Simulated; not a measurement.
**Question.** AlCo (CsCl type, Pm-3m) is relaxed with PBE (plane waves, PAW). What lattice parameters of the conventional cell result?

**Answer.** a = 2.852 Å.

Measured, for comparison: a (Å) 2.861 [room temperature; as given in arXiv:1910.09660] against 2.852. The calculation is for a static lattice.

The cell was relaxed with PBE under the symmetry of its start. The workflow began spin-polarised and lost its moments.

Potentials: the later of the program's two PAW sets.
